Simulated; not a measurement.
For rock-salt SrSe, PBE (plane waves, PAW) gives:

| Property | Result |
|---|---|
| lattice constant a | 6.295 Å |
| bulk modulus B0 | 41.2 GPa |
| cohesive energy | 4.19 eV/atom |
| band gap at the measured cell | 2.19 eV |
| enthalpy of formation | -2.072 eV/atom |

**Question.** What does PBE0 (PAW) give for the same quantities?

**Answer.** 
- lattice constant a: 6.269 Å (decreases by 0.4 %)
- bulk modulus: 44.0 GPa (grows by 6.8 %)
- cohesive energy: 4.25 eV/atom (grows by 0.06 eV/atom)
- band gap at the measured cell: 3.72 eV (increases by 1.53 eV)
- formation enthalpy: -2.290 eV/atom (moves by -0.218 eV/atom)

For comparison: lattice constant a 6.234 Å (measured, room temperature, not corrected to a static lattice; as tabulated in Lucero et al. (2012), arXiv:1111.4515); formation enthalpy -1.999 eV/atom (measured, 298 K, copied from a table, unchecked, no zero-point or thermal correction; as tabulated in the CRC Handbook).

Changes are worked out from the printed values.

Unless a cell is named, each level is at its own relaxed cell (PBE 31.18, PBE0 30.80 Å³/atom).

Levels without +SOC have no spin–orbit coupling; where heavier elements are present it shifts gaps, mostly down, and can invert bands. Density-functional gaps are differences of (generalised) Kohn–Sham levels.

Caveats: an element that serves as reference has a cell well above its measured volume (PBE). The program's density-functional and Hartree–Fock values are scalar-relativistic unless marked +SOC, with PAW data made under PBE.
